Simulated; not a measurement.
# C₂H₄Si: one molecule under many settings

How do the results and run time of C₂H₄Si respond when the settings are drawn wide?

The runs use an electronic-structure code, Gaussian basis; the settings change from run to run.

### Step 1. The molecule

An earlier PBE0-D4 in a triple-zeta def2 set relaxation fixed the geometry.

SMILES `C1=C[SiH2]1`, 7 atoms, charge 0, spin multiplicity 1.

Atoms are counted from 1 here; the program's logs count them from 0.

Bond lengths: C1–C2 1.330 Å, C1–Si3 1.808 Å, C1–H4 1.083 Å, C2–Si3 1.808 Å, C2–H5 1.083 Å, Si3–H6 1.482 Å, Si3–H7 1.482 Å. Angles: C2–C1–Si3 68.4°, C2–C1–H4 135.9°, Si3–C1–H4 155.7°, C1–C2–Si3 68.4°, C1–C2–H5 135.9°, Si3–C2–H5 155.7°, C1–Si3–C2 43.2°, C1–Si3–H6 121.6°, C1–Si3–H7 121.6°, C2–Si3–H6 121.6°, C2–Si3–H7 121.6°, H6–Si3–H7 111.4°.

### Step 2. wB97/6-31G

Set apart from the defaults: charge +1, multiplicity 2, restricted open-shell orbitals, a point charge of 1.00 e beside it, high accuracy, the search for lower states set to off.

The input, in.yaml:

```yaml
crystal:
  periodic: [false, false, false]
  atoms:
    - {symbol: C, position_ang: [-0.841334, -0.464576, -0.262696]}
    - {symbol: C, position_ang: [0.299938, -0.282121, -0.920942]}
    - {symbol: Si, position_ang: [0.360954, 0.448616, 0.731181]}
    - {symbol: H, position_ang: [-1.791683, -0.940047, -0.471751]}
    - {symbol: H, position_ang: [0.683382, -0.544362, -1.899278]}
    - {symbol: H, position_ang: [0.246391, 1.912040, 0.938184]}
    - {symbol: H, position_ang: [1.103554, -0.197550, 1.839603]}
basis:
  gaussian: {orbitals: 6-31G, point_charges: [{charge: 1.00, position_ang: [5.996, -0.829, -0.198]}]}
total_charge: 1
magnetization: {spin_polarized: false, initial_magnetization: 1}
hamiltonian: {xc: {name: wB97}}
accuracy: high
scf: {lower_state_search: off}
output: {forces: true}
```

On the command line:

```
> dft run in.yaml --threads 2 --pin off --events-out ev --progress --plain --max-ram 4352MiB
```

The program printed, shortened:

```text
Functional definition: wB97
  name "wB97"
  cite "Chai & Head-Gordon, J. Chem. Phys. 128, 084106 (2008) doi:10.1063/1.2834918"
  cite "Becke, J. Chem. Phys. 107, 8554 (1997) doi:10.1063/1.475007"
[...]
  # The coefficients of nought are those of the uniform gas.
[...]
      + integral(e_c_pw_opposite_spin*poly(b97_u_opposite, 1, cos1, cos2, cos3, cos4))
[...]
989 factors; integrals over basis functions are off by at most 4.0e-9 eV
374 factors; integrals over basis functions are off by at most 2.3e-9 eV
[...]
mean field -9998.77951689 eV, -367.4483698295 hartree, gradient 6.5e-8 eV, S^2 0.750000; 0 other end points of the search recorded, 0 dependent functions left out
[...]
reference -9998.77951612 eV, -367.4483698012 hartree; 15, 14 occupied and 24, 25 virtual orbitals, 989 factors
Total energy: -9998.77951612 eV, -367.4483698012 hartree
Atom 0 at    -0.841334    -0.464576    -0.262696 Å, force     1.550648    -1.545784    -5.143712 eV/Å
Atom 1 at     0.299938    -0.282121    -0.920942 Å, force    -4.467506    -2.462966    -1.141746 eV/Å
Atom 2 at     0.360954     0.448616     0.731181 Å, force     2.483545     3.800118     5.794574 eV/Å
Atom 3 at    -1.791683    -0.940047    -0.471751 Å, force    -0.648915     0.099829     0.920268 eV/Å
Atom 4 at     0.683382    -0.544362    -1.899278 Å, force     0.809182     0.440072    -0.083650 eV/Å
Atom 5 at     0.246391     1.912040     0.938184 Å, force    -0.078871    -0.005153    -0.222052 eV/Å
Atom 6 at     1.103554    -0.197550     1.839603 Å, force    -0.013643    -0.260368    -0.111656 eV/Å
Dipole moment:    -0.167813    -0.056220    -0.102192 e Å
Checks for a lower state left out: stability, starts, cluster_reference, orbital_swaps, neighbouring_geometries, increment
```

Wall time 15 s (2 threads of Intel Xeon at 2.70GHz, shared host).

Largest force 7.361 eV/Å.

### Step 3. CCSD(T)/def2-SVPD

Set apart from the defaults: 4 DIIS vectors, the search for lower states set to off.

Changes to in.yaml since step 2:

```diff
@@ -11,8 +11,5 @@
 basis:
-  gaussian: {orbitals: 6-31G, point_charges: [{charge: 1.00, position_ang: [5.996, -0.829, -0.198]}]}
-total_charge: 1
-magnetization: {spin_polarized: false, initial_magnetization: 1}
-hamiltonian: {xc: {name: wB97}}
-accuracy: high
+  gaussian: {orbitals: def2-SVPD}
+hamiltonian: {xc: {name: HF}}
+correlation: {method: ccsd_t, diis_vectors: 4}
 scf: {lower_state_search: off}
-output: {forces: true}
```

Launched as before.

The program printed, shortened:

```text
Functional definition: HF
  name "HF"
  cite "Fock, Z. Phys. 61, 126 (1930) doi:10.1007/BF01340294"
  parent pbe
[...]
951 factors; integrals over basis functions are off by at most 9.4e-4 eV
[...]
mean field -9980.28238914 eV, -366.7686129225 hartree, gradient 1.9e-6 eV, S^2 0.000000; 0 other end points of the search recorded, 0 dependent functions left out
7 core orbitals not correlated: weight in the atoms' cores, before any rotation towards them, 1.000 or more for the frozen orbitals, at most 0.000 for the correlated occupied ones
reference -9980.28238914 eV, -366.7686129225 hartree; 8, 8 occupied and 81, 81 virtual orbitals, 951 factors
second order -10.09052887 eV of doubles, -0.00000000 eV of singles
cycle   1  -10.61563655 eV  change   -5.3e-1 eV  update   8.0e-2
[...]
cycle  10  -11.03203770 eV  change   -8.8e-6 eV  update   7.2e-6
perturbative correction -0.46404094 eV, -0.0170531901 hartree
Total energy: -9991.77846778 eV, -367.1910860203 hartree
Checks for a lower state left out: stability, starts, cluster_reference, orbital_swaps, neighbouring_geometries, increment
```

It took 3.5 s on 2 threads of Intel Xeon at 2.70GHz, shared host; peak memory 0.32 GiB.

T1 0.013.

### Step 4. BLYP/def2-TZVPD

Options: unrestricted orbitals, relativity set to scalar.

Changes to in.yaml since step 3:

```diff
@@ -11,5 +11,4 @@
 basis:
-  gaussian: {orbitals: def2-SVPD}
-hamiltonian: {xc: {name: HF}}
-correlation: {method: ccsd_t, diis_vectors: 4}
-scf: {lower_state_search: off}
+  gaussian: {orbitals: def2-TZVPD}
+magnetization: {spin_polarized: true, initial_magnetization: 0}
+hamiltonian: {xc: {name: BLYP}, pseudopotentials: {relativity: scalar}}
```

Launched as before.

The program printed:

```text
Functional definition: BLYP
  name "BLYP"
  cite "Becke, Phys. Rev. A 38, 3098 (1988) doi:10.1103/PhysRevA.38.3098"
  cite "Lee, Yang & Parr, Phys. Rev. B 37, 785 (1988) doi:10.1103/PhysRevB.37.785"
  parameter beta = 0.0042
  parameter a = 0.04918
  parameter b = 0.132
  parameter c = 0.2533
  parameter d = 0.349
  exchange = b88_x(beta = beta)
  correlation = lyp_c(a = a, b = b, c = c, d = d)
827 factors; their error is unknown
mean field evaluation 1: about -10018.4883 eV, gradient 4.8e1 eV
mean field evaluation 2: about -9972.7266 eV, gradient 9.4e1 eV
mean field evaluation 4: about -10029.9187 eV, gradient 5.0e0 eV
mean field evaluation 8: about -10030.1186 eV, gradient 3.6e-2 eV
mean field evaluation 16: about -10030.0941 eV, gradient 5.0e-5 eV
mean field -10030.09407061 eV, -368.5991584528 hartree, gradient 1.5e-5 eV, S^2 0.000000; 0 other end points of the search recorded, 0 dependent functions left out
reference -10030.09441405 eV, -368.5991710742 hartree; 15, 15 occupied and 138, 138 virtual orbitals, 827 factors
Total energy: -10030.09441405 eV, -368.5991710742 hartree
Relativity: scalar
```

Run time: 4.2 s. Hardware: 2 threads of Intel Xeon at 2.70GHz, shared host.

⟨S²⟩ 0.000.

### Step 5. B97/6-31++G**

Changes to in.yaml since step 4:

```diff
@@ -11,4 +11,4 @@
 basis:
-  gaussian: {orbitals: def2-TZVPD}
-magnetization: {spin_polarized: true, initial_magnetization: 0}
-hamiltonian: {xc: {name: BLYP}, pseudopotentials: {relativity: scalar}}
+  gaussian: {orbitals: "6-31++G**"}
+hamiltonian: {xc: {name: B97}}
+output: {forces: true}
```

Same command.

The program printed, shortened:

```text
Functional definition: B97
  name "B97"
  cite "Becke, J. Chem. Phys. 107, 8554 (1997) doi:10.1063/1.475007"
[...]
      + integral(e_c_pw_opposite_spin*poly(b97_u_opposite, cos0, cos1, cos2))
756 factors; integrals over basis functions are off by at most 1.3e-3 eV
[...]
mean field -10012.47631228 eV, -367.9517177760 hartree, gradient 4.3e-6 eV, S^2 0.000000; 0 other end points of the search recorded, 0 dependent functions left out
[...]
reference -10012.47636333 eV, -367.9517196521 hartree; 15, 15 occupied and 70, 70 virtual orbitals, 756 factors
Total energy: -10012.47636333 eV, -367.9517196521 hartree
Atom 0 at    -0.841334    -0.464576    -0.262696 Å, force    -0.691220    -0.232263     0.113719 eV/Å
Atom 1 at     0.299938    -0.282121    -0.920942 Å, force     0.477875    -0.045361    -0.560572 eV/Å
Atom 2 at     0.360954     0.448616     0.731181 Å, force     0.262047     0.340999     0.548859 eV/Å
Atom 3 at    -1.791683    -0.940047    -0.471751 Å, force    -0.135308    -0.063173    -0.019179 eV/Å
Atom 4 at     0.683382    -0.544362    -1.899278 Å, force     0.062519    -0.031547    -0.133278 eV/Å
Atom 5 at     0.246391     1.912040     0.938184 Å, force     0.002280     0.039702     0.014958 eV/Å
Atom 6 at     1.103554    -0.197550     1.839603 Å, force     0.021807    -0.008357     0.035493 eV/Å
Dipole moment:    -0.031515    -0.041011    -0.066009 e Å
```

Wall time 3.8 s (2 threads of Intel Xeon at 2.70GHz, shared host).

Largest force 0.738 eV/Å, dipole 0.40 D.

### Step 6. revPBE/cc-pVDZ

Options: charge +1, multiplicity 2, a point charge of 2.00 e beside it, D3(BJ) dispersion.

Changes to in.yaml since step 5:

```diff
@@ -11,4 +11,5 @@
 basis:
-  gaussian: {orbitals: "6-31++G**"}
-hamiltonian: {xc: {name: B97}}
-output: {forces: true}
+  gaussian: {orbitals: cc-pVDZ, point_charges: [{charge: 2.00, position_ang: [5.913, -0.559, 0.333]}]}
+total_charge: 1
+magnetization: {spin_polarized: true, initial_magnetization: 1}
+hamiltonian: {xc: {name: revPBE}, dispersion: d3bj}
```

Same command.

The program printed:

```text
Functional definition: revPBE
  name "revPBE"
  cite "Zhang & Yang, Phys. Rev. Lett. 80, 890 (1998) doi:10.1103/PhysRevLett.80.890"
  cite "Perdew, Burke & Ernzerhof, Phys. Rev. Lett. 77, 3865 (1996) doi:10.1103/PhysRevLett.77.3865"
  parameter kappa = 1.245
  parameter beta = 0.06672455060314922
  exchange = pbe_x(kappa = kappa, mu = beta*pi^2/3)
  correlation = pbe_c(beta = beta)
830 factors; their error is unknown
mean field evaluation 1: about -9979.0327 eV, gradient 5.3e1 eV
mean field evaluation 2: about -9833.5997 eV, gradient 1.3e2 eV
mean field evaluation 4: about -9995.8821 eV, gradient 1.9e1 eV
mean field evaluation 8: about -9997.9187 eV, gradient 6.3e-2 eV
mean field evaluation 16: about -9997.8984 eV, gradient 6.9e-4 eV
mean field evaluation 32: about -9997.6206 eV, gradient 3.6e0 eV
mean field -9997.89840664 eV, -367.4159896250 hartree, gradient 1.1e-5 eV, S^2 0.752166; 3 other end points of the search recorded, 0 dependent functions left out
reference -9997.89844442 eV, -367.4159910136 hartree; 15, 14 occupied and 51, 52 virtual orbitals, 830 factors
Total energy: -9998.20814703 eV, -367.4273723744 hartree
```

Run time: 3.3 s. Hardware: 2 threads of Intel Xeon at 2.70GHz, shared host.

⟨S²⟩ 0.752.

### Step 7. PBE0/def2-TZVPP

This run has atoms shaken by 0.08 Å, D3(BJ) with three-body dispersion.

The input, in.yaml:

```yaml
crystal:
  periodic: [false, false, false]
  atoms:
    - {symbol: C, position_ang: [-0.794835, -0.626878, -0.097417]}
    - {symbol: C, position_ang: [0.394864, -0.224442, -0.975875]}
    - {symbol: Si, position_ang: [0.295419, 0.435266, 0.785735]}
    - {symbol: H, position_ang: [-1.690533, -0.838492, -0.435842]}
    - {symbol: H, position_ang: [0.716388, -0.650727, -1.973034]}
    - {symbol: H, position_ang: [0.215789, 1.885065, 0.859483]}
    - {symbol: H, position_ang: [1.089719, -0.203643, 1.921195]}
basis:
  gaussian: {orbitals: def2-TZVPP}
hamiltonian: {xc: {name: PBE0}, dispersion: d3bjatm}
```

The command is unchanged.

The program printed:

```text
Functional definition: PBE0
  name "PBE0"
  cite "Adamo & Barone, J. Chem. Phys. 110, 6158 (1999) doi:10.1063/1.478522"
  cite "Perdew, Burke & Ernzerhof, Phys. Rev. Lett. 77, 3865 (1996) doi:10.1103/PhysRevLett.77.3865"
  parent pbe
  parameter a = 0.25
  parameter kappa = 0.804
  parameter beta = 0.06672455060314922
  exchange = (1 - a)*pbe_x(kappa = kappa, mu = beta*pi^2/3) + a*exact_x
  correlation = pbe_c(beta = beta)
887 factors; their error is unknown
mean field evaluation 1: about -10003.0233 eV, gradient 4.5e1 eV
mean field evaluation 2: about -9998.4851 eV, gradient 5.8e1 eV
mean field evaluation 4: about -10007.9815 eV, gradient 8.2e0 eV
mean field evaluation 8: about -10008.1637 eV, gradient 2.9e-1 eV
mean field evaluation 16: about -10008.1638 eV, gradient 2.6e-5 eV
mean field -10008.16378096 eV, -367.7932351731 hartree, gradient 2.6e-5 eV, S^2 0.000000; 0 other end points of the search recorded, 0 dependent functions left out
reference -10008.16380867 eV, -367.7932361917 hartree; 15, 15 occupied and 145, 145 virtual orbitals, 887 factors
Total energy: -10008.26920154 eV, -367.7971093080 hartree
```

Run time: 3 s. Hardware: 2 threads of Intel Xeon at 2.70GHz, shared host; peak memory 0.28 GiB.

### Step 8. PBE-QIDH/cc-pVDZ

The input, in.yaml:

```yaml
crystal:
  periodic: [false, false, false]
  atoms:
    - {symbol: C, position_ang: [-0.841334, -0.464576, -0.262696]}
    - {symbol: C, position_ang: [0.299938, -0.282121, -0.920942]}
    - {symbol: Si, position_ang: [0.360954, 0.448616, 0.731181]}
    - {symbol: H, position_ang: [-1.791683, -0.940047, -0.471751]}
    - {symbol: H, position_ang: [0.683382, -0.544362, -1.899278]}
    - {symbol: H, position_ang: [0.246391, 1.912040, 0.938184]}
    - {symbol: H, position_ang: [1.103554, -0.197550, 1.839603]}
basis:
  gaussian: {orbitals: cc-pVDZ}
hamiltonian: {xc: {name: PBE-QIDH}}
output: {forces: true}
```

Same command.

The program printed, shortened:

```text
Functional definition: PBE-QIDH
  name "PBE-QIDH"
  cite "Brémond, Sancho-García, Pérez-Jiménez & Adamo, J. Chem. Phys. 141, 031101 (2014) doi:10.1063/1.4890314"
  cite "Perdew, Burke & Ernzerhof, Phys. Rev. Lett. 77, 3865 (1996) doi:10.1103/PhysRevLett.77.3865"
[...]
619 factors; integrals over basis functions are off by at most 9.5e-4 eV
[...]
mean field -10001.27797950 eV, -367.5401866369 hartree, gradient 1.6e-6 eV, S^2 0.000000; 0 other end points of the search recorded, 0 dependent functions left out
7 core orbitals not correlated: weight in the atoms' cores, before any rotation towards them, 1.000 or more for the frozen orbitals, at most 0.000 for the correlated occupied ones
reference -10001.27798939 eV, -367.5401870005 hartree; 8, 8 occupied and 51, 51 virtual orbitals, 619 factors
second order -11.16241678 eV of doubles, -0.00000000 eV of singles
[...]
Total energy: -10004.99879498 eV, -367.6769240839 hartree
Atom 0 at    -0.841334    -0.464576    -0.262696 Å, force    -0.583693    -0.188150     0.114710 eV/Å
Atom 1 at     0.299938    -0.282121    -0.920942 Å, force     0.417523    -0.028086    -0.462755 eV/Å
Atom 2 at     0.360954     0.448616     0.731181 Å, force     0.250229     0.325622     0.524107 eV/Å
Atom 3 at    -1.791683    -0.940047    -0.471751 Å, force    -0.194719    -0.094735    -0.036549 eV/Å
Atom 4 at     0.683382    -0.544362    -1.899278 Å, force     0.083270    -0.050293    -0.196883 eV/Å
Atom 5 at     0.246391     1.912040     0.938184 Å, force    -0.004202     0.061868     0.009863 eV/Å
Atom 6 at     1.103554    -0.197550     1.839603 Å, force     0.031592    -0.026225     0.047506 eV/Å
Dipole moment:    -0.034992    -0.045535    -0.073291 e Å
```

Run time: 3.8 s. Hardware: 2 threads of Intel Xeon at 2.70GHz, shared host.

Largest force 0.666 eV/Å, dipole 0.45 D.

### Step 9. B2GP-PLYP/aug-cc-pVDZ

Options: finite nuclei, relativity set to none.

Changes to in.yaml since step 8:

```diff
@@ -11,4 +11,4 @@
 basis:
-  gaussian: {orbitals: cc-pVDZ}
-hamiltonian: {xc: {name: PBE-QIDH}}
+  gaussian: {orbitals: aug-cc-pVDZ, nuclear_model: gaussian}
+hamiltonian: {xc: {name: B2GP-PLYP}, pseudopotentials: {relativity: none}}
 output: {forces: true}
```

Same command.

The program printed, shortened:

```text
Functional definition: B2GP-PLYP
  name "B2GP-PLYP"
  cite "Karton, Tarnopolsky, Lamère, Schatz & Martin, J. Phys. Chem. A 112, 12868 (2008) doi:10.1021/jp801805p"
  cite "Becke, Phys. Rev. A 38, 3098 (1988) doi:10.1103/PhysRevA.38.3098"
  cite "Lee, Yang & Parr, Phys. Rev. B 37, 785 (1988) doi:10.1103/PhysRevB.37.785"
[...]
1092 factors; integrals over basis functions are off by at most 5.2e-4 eV
[...]
mean field -10002.69575377 eV, -367.5922888802 hartree, gradient 4.9e-6 eV, S^2 0.000000; 0 other end points of the search recorded, 0 dependent functions left out
7 core orbitals not correlated: weight in the atoms' cores, before any rotation towards them, 1.000 or more for the frozen orbitals, at most 0.000 for the correlated occupied ones
reference -10002.69589726 eV, -367.5922941535 hartree; 8, 8 occupied and 94, 94 virtual orbitals, 1092 factors
second order -11.83994474 eV of doubles, -0.00000000 eV of singles
[...]
Total energy: -10006.95827737 eV, -367.7489337333 hartree
Atom 0 at    -0.841334    -0.464576    -0.262696 Å, force    -0.916358    -0.294990     0.181004 eV/Å
Atom 1 at     0.299938    -0.282121    -0.920942 Å, force     0.656169    -0.043592    -0.725972 eV/Å
Atom 2 at     0.360954     0.448616     0.731181 Å, force     0.348581     0.453605     0.730105 eV/Å
Atom 3 at    -1.791683    -0.940047    -0.471751 Å, force    -0.183892    -0.090492    -0.036914 eV/Å
Atom 4 at     0.683382    -0.544362    -1.899278 Å, force     0.076845    -0.048808    -0.187298 eV/Å
Atom 5 at     0.246391     1.912040     0.938184 Å, force    -0.003510     0.043733     0.006037 eV/Å
Atom 6 at     1.103554    -0.197550     1.839603 Å, force     0.022166    -0.019456     0.033038 eV/Å
Dipole moment:    -0.029450    -0.038323    -0.061683 e Å
```

It took 8 s on 2 threads of Intel Xeon at 2.70GHz, shared host; peak memory 0.28 GiB.

Largest force 0.980 eV/Å, dipole 0.38 D.

### Step 10. r2SCANh/STO-3G

Options: a point charge of 0.50 e beside it.

Changes to in.yaml since step 9:

```diff
@@ -11,4 +11,3 @@
 basis:
-  gaussian: {orbitals: aug-cc-pVDZ, nuclear_model: gaussian}
-hamiltonian: {xc: {name: B2GP-PLYP}, pseudopotentials: {relativity: none}}
-output: {forces: true}
+  gaussian: {orbitals: STO-3G, point_charges: [{charge: 0.50, position_ang: [5.799, 0.174, 0.714]}]}
+hamiltonian: {xc: {name: r2SCANh}}
```

The command is unchanged.

The program printed, shortened:

```text
Functional definition: r2SCANh
  name "r2SCANh"
  cite "Bursch, Neugebauer, Ehlert & Grimme, J. Chem. Phys. 156, 134105 (2022) doi:10.1063/5.0086040"
  cite "Furness, Kaplan, Ning, Perdew & Sun, J. Phys. Chem. Lett. 11, 8208 (2020) doi:10.1021/acs.jpclett.0c02405"
  cite "Furness, Kaplan, Ning, Perdew & Sun, J. Phys. Chem. Lett. 11, 9248 (2020) doi:10.1021/acs.jpclett.0c03077"
  parent r2scan
[...]
282 factors; integrals over basis functions are off by at most 3.2e-5 eV
[...]
mean field -9894.97838780 eV, -363.6337486946 hartree, gradient 2.2e-5 eV, S^2 0.000000; 0 other end points of the search recorded, 0 dependent functions left out
reference -9894.97839281 eV, -363.6337488784 hartree; 15, 15 occupied and 8, 8 virtual orbitals, 282 factors
Total energy: -9894.97839281 eV, -363.6337488784 hartree
```

Wall time 0.7 s (2 threads of Intel Xeon at 2.70GHz, shared host).

### Step 11. The runs in one table

| level | charge | multiplicity | geometry | functions | energy (eV) | time |
| --- | --- | --- | --- | --- | --- | --- |
| wB97/6-31G | 1 | 2 | relaxed, point charge | 39 | -9998.780 | 15 s |
| CCSD(T)/def2-SVPD | 0 | 1 | relaxed | 96 | -9991.778 | 3.5 s |
| BLYP/def2-TZVPD | 0 | 1 | relaxed | 153 | -10030.094 | 4.2 s |
| B97/6-31++G** | 0 | 1 | relaxed | 85 | -10012.476 | 3.8 s |
| revPBE/cc-pVDZ | 1 | 2 | relaxed, point charge | 66 | -9998.208 | 3.3 s |
| PBE0/def2-TZVPP | 0 | 1 | shaken | 160 | -10008.269 | 3 s |
| PBE-QIDH/cc-pVDZ | 0 | 1 | relaxed | 66 | -10004.999 | 3.8 s |
| B2GP-PLYP/aug-cc-pVDZ | 0 | 1 | relaxed | 109 | -10006.958 | 8 s |
| r2SCANh/STO-3G | 0 | 1 | relaxed, point charge | 23 | -9894.978 | 0.7 s |

### Step 12. Summary of results

```
                                         quantity                  value
                                             runs                      9
                                         quickest  r2SCANh/STO-3G, 0.7 s
                                          slowest       wB97/6-31G, 15 s
spread of total energies, same state and geometry                38.3 eV
                  dipole, same state and geometry         0.38 to 0.45 D
```

**Reading.** wB97/6-31G took 21 times as long as r2SCANh/STO-3G. The jobs differ in tasks and options as well as level. Some of these runs are scalar-relativistic and others not, which shifts the totals of all-electron atoms past neon by eV; core potentials, where a basis has them, take the core out of the total altogether. At the PBE0-D4/def2-TZVP geometry and in the same state, runs without warnings or point charges leave forces up to 0.98 eV/Å (B2GP-PLYP/aug-cc-pVDZ). At that geometry and state the dipole changes by 19 % between the lowest and highest value.
